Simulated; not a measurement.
We consider bcc Cs, described by r²SCAN50 (PAW).

Settings: plane-wave cutoff 520 eV, 8×8×8 k mesh, Fermi–Dirac smearing 0.05 eV, scalar-relativistic PAW data made under PBE.

Results at a series of volumes:

| V (Å³/atom) | E − E_lowest (meV/atom) | P (GPa) |
|---|---|---|
| 121.041 | 1.93 | 0.104 |
| 125.050 | 0.22 | 0.034 |
| 127.412 | 0.00 | -0.003 |
| 130.597 | 0.51 | -0.047 |
| 133.782 | 1.85 | -0.087 |

Problem. Estimate the bulk modulus and its pressure derivative from these points.

Solution. V0 = 127.224 Å³/atom, B0 = 1.90 GPa, B′ = 3.8 (fit to the energies at full precision).

Measured, for comparison: bulk modulus 2.11 GPa (corrected for temperature and zero-point phonon effects, our sources range from 2.11 to 2.35; as tabulated in Levämäki et al. (2014), arXiv:1402.3671); equilibrium volume per atom 110.12 Å³/atom (low-temperature or extrapolated to 0 K; zero-point anharmonic expansion removed; as tabulated in Csonka et al. (2009), arXiv:0903.4037). Computed (rounded) less measured: bulk modulus -10 % (-10 % to -19 % over the range), equilibrium volume per atom +15.5 %.

Spin–orbit coupling is not included.

Computed values are for the static lattice.

Computing time: very roughly 50 core-minutes.

The program is an electronic-structure code.
